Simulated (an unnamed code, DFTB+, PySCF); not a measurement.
# Cubic BN: properties by level of theory

Reference values: lattice constant a 3.593 Å (measured, corrected for zero-point motion; as tabulated in Goldzak et al. (2022), arXiv:2208.04865); bulk modulus 410 GPa (measured, 0 K value with the zero-point phonon effect removed, our sources range from 388 to 410; as tabulated in Mejia-Rodriguez and Trickey (2018), arXiv:1807.09216).

| level (code) | equilibrium lattice constant a (Å) | bulk modulus B0 (GPa) |
|---|---|---|
| DFTB cp2k-nonscc (DFTB+) | 3.702 | 264 |
| PBEsol (unnamed code) | 3.606 | 386 |
| r²SCAN+rVV10 (unnamed code) | 3.607 | 395 |
| CCSD(T) (PySCF) | 3.603 | 392 |

Differences from the reference values (errors of the level alone only where the reference is corrected to a static lattice):

| level | lattice constant a (%) | bulk modulus (%) |
|---|---|---|
| DFTB cp2k-nonscc | +3.03 | -36 |
| PBEsol | +0.36 | -5.9 |
| r²SCAN+rVV10 | +0.39 | -3.7 |
| CCSD(T) | +0.28 | -4.4 |

Nearest: lattice constant a, CCSD(T) or PBEsol or r²SCAN+rVV10; bulk modulus, r²SCAN+rVV10 or CCSD(T) or PBEsol.

Caveats: this tight-binding set is not self-consistent in the charges (DFTB cp2k-nonscc). The CCSD(T) values are pieced together from small k-meshes and finite bases and are uncertain by at least 0.02 Å and 3 %, so their difference from the measured lattice constant is within the numerical uncertainty. The unnamed code's density-functional and Hartree–Fock values are scalar-relativistic unless marked +SOC, with PAW data made under PBE.

Differences are worked out from the printed values.

The computed numbers hold no vibrational or temperature effects.

The unnamed code is a first-principles code.
